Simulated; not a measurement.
Sr₃SbN: computed property card

Sr3SbN:
```cif
data_NSbSr3
_chemical_formula_sum 'Sr3 Sb1 N1'
_space_group_name_H-M_alt 'Pm-3m'
_space_group_IT_number 221
_space_group_name_Hall '-P 4 2 3'
_cell_length_a 5.13169
_cell_length_b 5.13169
_cell_length_c 5.13169
_cell_angle_alpha 90.000
_cell_angle_beta 90.000
_cell_angle_gamma 90.000
loop_
_atom_site_label
_atom_site_type_symbol
_atom_site_symmetry_multiplicity
_atom_site_Wyckoff_symbol
_atom_site_fract_x
_atom_site_fract_y
_atom_site_fract_z
_atom_site_occupancy
Sr1 Sr 3 c 0.00000 0.50000 0.50000 1
Sb1 Sb 1 a 0.00000 0.00000 0.00000 1
N1 N 1 b 0.50000 0.50000 0.50000 1
```

Space group Pm-3m (No. 221), anti-perovskite; conventional cell a = b = c = 5.1317 Å, α = β = γ = 90.00°.

Method: PBEsol in a plane-wave PAW code. Geometry: relaxed at this level of theory. Other levels are named where they apply.

Cell and energy:

```
Property                                                      Result
-----------------------------------------------------  -------------
Volume per atom                                             27.03 Å³
Density                                                   4.90 g/cm³
Formation energy from the elements (no fitted shifts)  -0.99 eV/atom
```

Electronic structure:

```
Property                                                                                                                         Result
-------------------------------------------------------------------------  ------------------------------------------------------------
Band gap                                                                                                               0.18 eV (direct)
Valence-band maximum                                                                                                               at Γ
Conduction-band minimum                                                                                                            at Γ
Electron effective mass, band 1 of 2 at the edge                              0.67 along [100], 0.24 along [110], 0.15 along [111] (mₑ)
Electron effective mass, band 2 of 2 at the edge                             0.083 along [100], 0.11 along [110], 0.15 along [111] (mₑ)
Electron effective mass with spin–orbit coupling, band 1 of 2 at the edge     0.67 along [100], 0.22 along [110], 0.16 along [111] (mₑ)
Electron effective mass with spin–orbit coupling, band 2 of 2 at the edge  0.066 along [100], 0.083 along [110], 0.098 along [111] (mₑ)
Hole effective mass, band 1 of 3 at the edge                                  0.39 along [100], 0.39 along [110], 0.23 along [111] (mₑ)
Hole effective mass, band 2 of 3 at the edge                                  0.39 along [100], 0.19 along [110], 0.23 along [111] (mₑ)
Hole effective mass, band 3 of 3 at the edge                                 0.084 along [100], 0.11 along [110], 0.12 along [111] (mₑ)
Hole effective mass with spin–orbit coupling, band 1 of 2 at the edge         0.33 along [100], 0.17 along [110], 0.13 along [111] (mₑ)
Hole effective mass with spin–orbit coupling, band 2 of 2 at the edge       0.070 along [100], 0.086 along [110], 0.10 along [111] (mₑ)
HSE06 gap on the PBEsol cell                                                                                                    0.93 eV
Gap with spin–orbit coupling                                                                                                    0.12 eV
```

Mechanics:

```
Item                                                                           Value
--------------------------------------------  --------------------------------------
Bulk modulus (Birch–Murnaghan fit)                                          50.2 GPa
Pressure derivative B′                                                           4.1
Elastic constants (relaxed ions, GPa)              C11 = 111, C12 = 20.1, C44 = 39.0
Mechanical stability                          stable (all eigenvalues of C positive)
Hill bulk and shear moduli                                         50.4 and 41.4 GPa
Young's modulus                                                             97.5 GPa
Poisson's ratio                                                                 0.18
Debye temperature from the elastic constants                                   318 K
```

Phonons:

```
Property                                                            Result
--------------------------------------------------  ----------------------
Highest zone-centre frequency (without LO–TO term)                237 cm⁻¹
Zone-centre stability                               no imaginary mode at Γ
```

Measured values beside these (the calculation is for a static lattice, so differences also hold thermal and zero-point effects unless the basis says static lattice):

| quantity | measured | PBEsol | basis and source |
|---|---|---|---|
| gap (eV) | 1.15 | 0.18 (0.12 with spin–orbit coupling); HSE06 0.93 | temperature not stated; phase assumed; as given in arXiv:2404.16494 |

The first step of the workflow began from a Materials Project structure, measured or hypothetical; the Crystallography Open Database copy checked does not list it. Whether it is the stable phase at ambient conditions was not checked. The cell was relaxed with PBEsol under the symmetry of its start. The references are the lowest solids computed at this level, not always the standard phases (solids in place of the gases). Scalar-relativistic: spin–orbit coupling is off unless named, which matters more the heavier the elements.

Potentials: the later of the program's two PAW sets.
